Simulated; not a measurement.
# LiSi (doublet): one geometry, many settings at distance Si1–Li2 = 3.380 Å

Aim: run LiSi (doublet) at one geometry under a spread of methods and options, and see what each costs and gives.

Method: the settings change from run to run; program: unnamed code, Gaussian basis.

68 further runs of the same task are left out: 40 for a known fault of the program, 21 that didn't finish, 7 set aside as unsound or not needed. Runs told in other sessions of the task aren't counted.

**1. What is computed**

The geometry derives from a PBE0/def2-TZVP stationary point (not a proven minimum). One bond is set to the value named and the two fragments are kept rigid.

2 atoms, charge 0, spin multiplicity 2.

Atoms are counted from 1 here; the program's logs count them from 0.

No contacts short enough for the rule that draws bonds.

**2. CCSD(T) on ROHF/cc-pVDZ**

Contents of in.yaml:

```yaml
crystal:
  periodic: [false, false, false]
  atoms:
    - {symbol: Si, position_ang: [0.000000, 0.000000, 0.000000]}
    - {symbol: Li, position_ang: [0.000000, 0.000000, 3.380000]}
basis:
  gaussian: {orbitals: cc-pVDZ, point_charges: [{charge: -1.00, position_ang: [4.350, -0.801, 0.405]}]}
magnetization: {spin_polarized: false, initial_magnetization: 1}
correlation: {method: ccsd_t, electrons: outside_noble_gas}
scf: {lower_state_search: light}
output: {forces: true}
```

Command:

```
$ dft run in.yaml --threads 1 --pin off --events-out ev --progress --plain --max-ram 2393MiB
```

What it wrote (excerpt; [...] marks lines left out):

```text
Functional definition: HF
  name "HF"
  cite "Fock, Z. Phys. 61, 126 (1930) doi:10.1007/BF01340294"
  parent pbe
[...]
315 factors; integrals over basis functions are off by at most 7.2e-4 eV
[...]
mean field -8061.89096578 eV, -296.2690284464 hartree, gradient 2.7e-6 eV, S^2 0.750000; 18 other end points of the search recorded, 0 dependent functions left out
[...]
determinant -8061.89096578 eV, -296.2690284464 hartree, with singles and doubles -8064.64433760 eV, -296.3702129944 hartree
determinant -8061.66055786 eV, -296.2605611117 hartree, with singles and doubles -8064.43519568 eV, -296.3625271708 hartree
determinant -8061.29994466 eV, -296.2473088208 hartree, with singles and doubles -8063.54969565 eV, -296.3299856449 hartree
determinant -8061.02764583 eV, -296.2373020236 hartree, with singles and doubles -8063.51749748 eV, -296.3288023841 hartree
determinant -8060.53243413 eV, -296.2191033290 hartree, with singles and doubles -8062.99491414 eV, -296.3095978006 hartree
determinant -8059.59091414 eV, -296.1845031076 hartree, with singles and doubles -8062.40105434 eV, -296.2877738554 hartree
determinant -8059.48051136 eV, -296.1804458803 hartree, with singles and doubles -8061.94048836 eV, -296.2708483676 hartree
determinant -8059.28362848 eV, -296.1732105679 hartree, with singles and doubles -8061.70637373 eV, -296.2622448139 hartree
determinant -8058.74814318 eV, -296.1535318462 hartree, with singles and doubles -8061.02513444 eV, -296.2372097317 hartree
determinant -8058.56627315 eV, -296.1468482458 hartree, with singles and doubles -8060.90500269 eV, -296.2327949711 hartree
determinant -8061.89096578 eV, -296.2690284464 hartree, with singles and doubles -8064.65928991 eV, -296.3707624816 hartree
determinant -8061.66055786 eV, -296.2605611117 hartree, with singles and doubles -8064.44703179 eV, -296.3629621397 hartree
unrestricted determinant -8062.78018467 eV, -296.3017066378 hartree, S^2 1.6491
6 core orbitals not correlated: weight in the atoms' cores, before any rotation towards them, 1.000 or more for the frozen orbitals, at most 0.000 for the correlated occupied ones
reference -8061.89096578 eV, -296.2690284464 hartree; 3, 2 occupied and 23, 24 virtual orbitals, 315 factors
second order -1.92433183 eV of doubles, -0.06253511 eV of singles
cycle   1  -2.76832381 eV  change    3.1e-7 eV  update   8.3e-6
[...]
cycle   3  -2.76831291 eV  change   -7.2e-8 eV  update   1.1e-7
perturbative correction -0.12724052 eV, -0.0046760027 hartree
[...]
Total energy: -8064.78651920 eV, -296.3754380720 hartree
Atom 0 at     0.000000     0.000000     0.000000 Å, force     0.108843    -0.020042     0.546923 eV/Å
Atom 1 at     0.000000     0.000000     3.380000 Å, force     0.063802    -0.011749    -0.580425 eV/Å
Dipole moment:     0.555526    -0.102293     0.012232 e Å
```

It took 3.7 s on 1 thread of Arm Neoverse V1, shared host.

From the report: correlation -2.8956 eV; T1 0.107; largest double amplitude 0.20.

**3. MRCISD+Q(relaxed)(3,5)/def2-SVP**

Contents of in.yaml:

```yaml
crystal:
  periodic: [false, false, false]
  atoms:
    - {symbol: Si, position_ang: [0.000000, 0.000000, 0.000000]}
    - {symbol: Li, position_ang: [0.000000, 0.000000, 3.380000]}
basis:
  gaussian: {orbitals: def2-SVP}
magnetization: {spin_polarized: false, initial_magnetization: 1}
correlation: {method: fic_mrcisd_q_relaxed, electrons: all, active_space: {window: {electrons: 3, orbitals: 5}}}
```

Same command.

What it wrote (excerpt; [...] marks lines left out):

```text
Functional definition: HF
  name "HF"
  cite "Fock, Z. Phys. 61, 126 (1930) doi:10.1007/BF01340294"
  parent pbe
[...]
295 factors; integrals over basis functions are off by at most 1.7e-4 eV
[...]
mean field -8059.02505857 eV, -296.1637082991 hartree, gradient 1.4e-6 eV, S^2 0.750000; 12 other end points of the search recorded, 0 dependent functions left out
reference -8059.02505857 eV, -296.1637082991 hartree; 9, 8 occupied and 18, 19 virtual orbitals, 295 factors
state -8059.80393904 eV, -296.1923316285 hartree
contracted CI cycle   1: correlation 0.00000000 eV, 0.0000000000 hartree, residual 1.07e1 eV
contracted CI cycle   2: correlation -1.90192537 eV, -0.0698944681 hartree, residual 2.32e0 eV
contracted CI cycle   3: correlation -2.01368082 eV, -0.0740014052 hartree, residual 7.37e-1 eV
contracted CI cycle   4: correlation -2.02919157 eV, -0.0745714146 hartree, residual 3.63e-1 eV
contracted CI cycle   5: correlation -2.03243507 eV, -0.0746906113 hartree, residual 1.64e-1 eV
contracted CI cycle   6: correlation -2.03349258 eV, -0.0747294741 hartree, residual 1.13e-1 eV
contracted CI cycle   7: correlation -2.03398251 eV, -0.0747474785 hartree, residual 7.68e-2 eV
contracted CI cycle   8: correlation -2.03420756 eV, -0.0747557489 hartree, residual 4.24e-2 eV
contracted CI cycle   9: correlation -2.03425066 eV, -0.0747573328 hartree, residual 1.56e-2 eV
contracted CI cycle  10: correlation -2.03425729 eV, -0.0747575764 hartree, residual 6.49e-3 eV
contracted CI cycle  11: correlation -2.03425866 eV, -0.0747576269 hartree, residual 3.31e-3 eV
contracted CI cycle  12: correlation -2.03425893 eV, -0.0747576370 hartree, residual 1.31e-3 eV
state -8059.80393904 eV, -296.1923316285 hartree; corrected -8061.97712619 eV, -296.2721947832 hartree
Total energy: -8061.97712619 eV, -296.2721947832 hartree
```

Wall time 2.5 s (1 thread of Arm Neoverse V1, shared host).

From the report: 26 determinants; active occupations 1.75, 1.00, 0.25, 0.00, 0.00.

**4. CCSD on UHF/aug-cc-pVDZ**

Contents of in.yaml:

```yaml
crystal:
  periodic: [false, false, false]
  atoms:
    - {symbol: Si, position_ang: [0.000000, 0.000000, 0.000000]}
    - {symbol: Li, position_ang: [0.000000, 0.000000, 3.380000]}
basis:
  gaussian: {orbitals: aug-cc-pVDZ, fitting: {mean_field: def2-universal-jkfit}}
magnetization: {spin_polarized: true, initial_magnetization: 1}
correlation: {method: ccsd, electrons: all}
```

Same command.

What it wrote (excerpt; [...] marks lines left out):

```text
Functional definition: HF
  name "HF"
  cite "Fock, Z. Phys. 61, 126 (1930) doi:10.1007/BF01340294"
  parent pbe
[...]
179 factors; integrals over basis functions are off by at most 5.5e-1 eV
[...]
mean field -8062.47597996 eV, -296.2905273212 hartree, gradient 3.1e-6 eV, S^2 1.707473; 36 other end points of the search recorded, 0 dependent functions left out
determinant -8062.47597996 eV, -296.2905273212 hartree, with singles and doubles -8064.77781478 eV, -296.3751181905 hartree
determinant -8062.46024665 eV, -296.2899491325 hartree, with singles and doubles -8064.69490237 eV, -296.3720712157 hartree
determinant -8062.40723210 eV, -296.2880008838 hartree, with singles and doubles -8064.77345449 eV, -296.3749579529 hartree
determinant -8062.32086670 eV, -296.2848270137 hartree, with singles and doubles -8064.75643093 eV, -296.3743323486 hartree
[...]
determinant -8062.46024665 eV, -296.2899491325 hartree, with singles and doubles -8064.71473871 eV, -296.3728001876 hartree
determinant -8062.40723210 eV, -296.2880008838 hartree, with singles and doubles -8064.79911671 eV, -296.3759010220 hartree
determinant -8062.32086670 eV, -296.2848270137 hartree, with singles and doubles -8064.78893791 eV, -296.3755269578 hartree
determinant -8062.32074442 eV, -296.2848225202 hartree, with singles and doubles -8064.79413675 eV, -296.3757180118 hartree
determinant -8062.29328834 eV, -296.2838135278 hartree, with singles and doubles -8064.60654461 eV, -296.3688241279 hartree
determinant -8062.17001628 eV, -296.2792833631 hartree, with singles and doubles -8064.72263800 eV, -296.3730904813 hartree
reference -8062.32086670 eV, -296.2848270137 hartree; 9, 8 occupied and 41, 42 virtual orbitals, 179 factors
second order -1.69696912 eV of doubles, -0.00000000 eV of singles
cycle   1  -2.46807294 eV  change   -1.7e-6 eV  update   5.6e-6
Total energy: -8064.78893963 eV, -296.3755270213 hartree
```

Wall time 38 s (1 thread of Arm Neoverse V1, shared host).

From the report: ⟨S²⟩ of the determinant 1.657 (pure doublet: 0.75); correlation -2.4681 eV; T1 0.080; largest double amplitude 0.08. The determinant of CCSD (⟨S²⟩ 1.66) is far from a pure spin state, so its energy mixes those of several spin states; that is harmless only where they are near-degenerate.

**5. CCSDT on UHF/aug-cc-pVDZ**

Contents of in.yaml:

```yaml
crystal:
  periodic: [false, false, false]
  atoms:
    - {symbol: Si, position_ang: [0.000000, 0.000000, 0.000000]}
    - {symbol: Li, position_ang: [0.000000, 0.000000, 3.380000]}
basis:
  gaussian: {orbitals: aug-cc-pVDZ}
magnetization: {spin_polarized: true, initial_magnetization: 1}
correlation: {method: ccsdt, electrons: outside_noble_gas, diis_vectors: 2}
```

Launched as before.

What it wrote (excerpt; [...] marks lines left out):

```text
Functional definition: HF
  name "HF"
  cite "Fock, Z. Phys. 61, 126 (1930) doi:10.1007/BF01340294"
  parent pbe
[...]
840 factors; integrals over basis functions are off by at most 1.9e-7 eV
[...]
mean field -8062.47590111 eV, -296.2905244232 hartree, gradient 9.8e-6 eV, S^2 1.707495; 35 other end points of the search recorded, 0 dependent functions left out
determinant -8062.47590111 eV, -296.2905244232 hartree, with singles and doubles -8064.61109801 eV, -296.3689914621 hartree
determinant -8062.46016747 eV, -296.2899462227 hartree, with singles and doubles -8064.52862788 eV, -296.3659607409 hartree
determinant -8062.40710856 eV, -296.2879963439 hartree, with singles and doubles -8064.60842687 eV, -296.3688932996 hartree
determinant -8062.32088825 eV, -296.2848278057 hartree, with singles and doubles -8064.59453026 eV, -296.3683826084 hartree
[...]
determinant -8062.32076819 eV, -296.2848233938 hartree, with singles and doubles -8064.62937881 eV, -296.3696632690 hartree
determinant -8062.29331547 eV, -296.2838145248 hartree, with singles and doubles -8064.44520068 eV, -296.3628948476 hartree
determinant -8062.16990665 eV, -296.2792793345 hartree, with singles and doubles -8064.55835788 eV, -296.3670532981 hartree
6 core orbitals not correlated: weight in the atoms' cores, before any rotation towards them, 1.000 or more for the frozen orbitals, at most 0.000 for the correlated occupied ones
reference -8062.32088825 eV, -296.2848278057 hartree; 3, 2 occupied and 41, 42 virtual orbitals, 840 factors
second order -1.52118104 eV of doubles, -0.00000000 eV of singles
cycle   1  -1.91639659 eV  change   -4.0e-1 eV  update   8.5e-2
[...]
cycle  36  -2.64904206 eV  change   -1.7e-7 eV  update   2.7e-7
WARN: the results are in doubt because among natural orbitals full CI differs from the method by +0.334 eV
Total energy: -8064.96993031 eV, -296.3821783059 hartree
In doubt: among natural orbitals full CI differs from the method by +0.334 eV
```

Run time: 85 s. Hardware: 1 thread of Arm Neoverse V1, shared host.

From the report: ⟨S²⟩ of the determinant 1.657 (pure doublet: 0.75); correlation -2.6490 eV; T1 0.145; largest double amplitude 0.31. The determinant of CCSDT (⟨S²⟩ 1.66) is far from a pure spin state, so its energy mixes those of several spin states; high orders of coupled cluster remove much of that, low ones don't. The program marks this result as in doubt; its last lines say why.

**6. The runs in one table**

Where basis and cores are those of an earlier FCI/aug-cc-pVDZ run (-8064.7919 eV), and the records show the same count of frozen orbitals and kind of state, the miss against it is given; a blank cell means that this couldn't be shown. † marks a result that the program doubts.

| level | correlated | functions | energy (eV) | from FCI (meV) | time |
| --- | --- | --- | --- | --- | --- |
| CCSD(T) on ROHF/cc-pVDZ (beside a point charge) | outside noble gas | 32 | -8064.7865 |  | 3.7 s |
| MRCISD+Q(relaxed)(3,5)/def2-SVP | all | 27 | -8061.9771 |  | 2.5 s |
| CCSD on UHF/aug-cc-pVDZ | all | 50 | -8064.7889 |  | 38 s |
| CCSDT on UHF/aug-cc-pVDZ † | outside noble gas | 50 | -8064.9699 | -178.0 | 85 s |

**7. Results**

```
quantity                                   value
    runs                                       4
quickest  MRCISD+Q(relaxed)(3,5)/def2-SVP, 2.5 s
 slowest        CCSDT on UHF/aug-cc-pVDZ †, 85 s
```

In words: Total energies in different bases, with other cores or another treatment of relativity can't be set against each other. CCSDT on UHF/aug-cc-pVDZ † took 33 times as long as MRCISD+Q(relaxed)(3,5)/def2-SVP; the jobs differ in more than the method.
